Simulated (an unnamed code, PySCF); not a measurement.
System: C₂H₄O₂ (charge 0, singlet). SMILES: CC(O)=O
Coordinates optimised at B3LYP-D3(BJ)/def2-TZVP (unnamed code):
```
C
O 1 1.2025
O 1 1.3558 2 122.39
H 3 0.9701 1 106.86 2 -0.03
C 1 1.5012 2 126.08 3 -179.94
H 5 1.0858 1 109.58 2 -0.86
H 5 1.0907 6 110.18 1 120.98
H 5 1.0909 6 110.09 7 118.23
```
Charge 0, spin multiplicity 1.

PBE beside other levels, property by property. Cores are frozen in the correlated levels unless marked. UHF or UKS for open shells. Spin-orbit coupling is left out. Non-relativistic. CBS(X,Y): correlation extrapolated as X^-3; Hartree-Fock from the larger set. [CCSD(T)-MP2]/basis is that difference in the basis named. Rows marked 298 K are enthalpies with B3LYP-D3(BJ) harmonic zero-point and thermal terms from PySCF. Enthalpies of formation rest on the atoms' values in the G2/97 table (older ones for B and Si), with no core term in the frozen-core levels. The coupled-cluster column (unnamed code) is a level with limits of its own: (a) RI-MP2/CBS(aug-cc-pVTZ,aug-cc-pVQZ)+[CCSD(T)-MP2]/aug-cc-pVTZ; (b) RI-MP2/CBS(cc-pVTZ,cc-pVQZ)+[CCSD(T)-MP2]/cc-pVTZ.

```csv
property,PBE/def2-TZVPD (unnamed code),r2SCAN-D4/def2-TZVPD (unnamed code + dftd4),CAM-B3LYP/def2-TZVPD (unnamed code),CCSD(T)/aug-cc-pVDZ (unnamed code),coupled cluster,measured
"C-H bond dissociation enthalpy, 298 K, to [CH2]C(=O)O + H atom (kcal/mol)",94.0,92.8,96.5,94.9,99.6 (b),-
"C-C bond dissociation enthalpy, 298 K, to O=[C]O + [CH3] (CH3) (kcal/mol)",91.9,88.7,91.8,92.2,95.9 (a),-
enthalpy of formation at 298 K by atomisation (kcal/mol),-126.8,-105.6,-103.3,-48.7,-102.7 (a),-103.4
"C-O bond dissociation enthalpy, 298 K, to C[C]=O + [OH] (HO) (kcal/mol)",109.6,106.3,106.3,102.8,110.2 (b),-
```

Measured values: G2/97 table in ASE (Curtiss et al.); they hold spin-orbit effects, and any other conformers, which all levels lack, and core correlation, which the frozen-core levels lack. This is an older compilation, not checked against later work.

As the rows show:
- C-H bond dissociation enthalpy, 298 K, to [CH2]C(=O)O + H atom: PBE lies 5.6 kcal/mol below coupled cluster.
- C-C bond dissociation enthalpy, 298 K, to O=[C]O + [CH3] (CH3): PBE lies 4.0 kcal/mol below coupled cluster.
- enthalpy of formation at 298 K by atomisation: PBE lies 23.4 kcal/mol below the measured value.
- C-O bond dissociation enthalpy, 298 K, to C[C]=O + [OH] (HO): PBE lies 0.6 kcal/mol below coupled cluster.
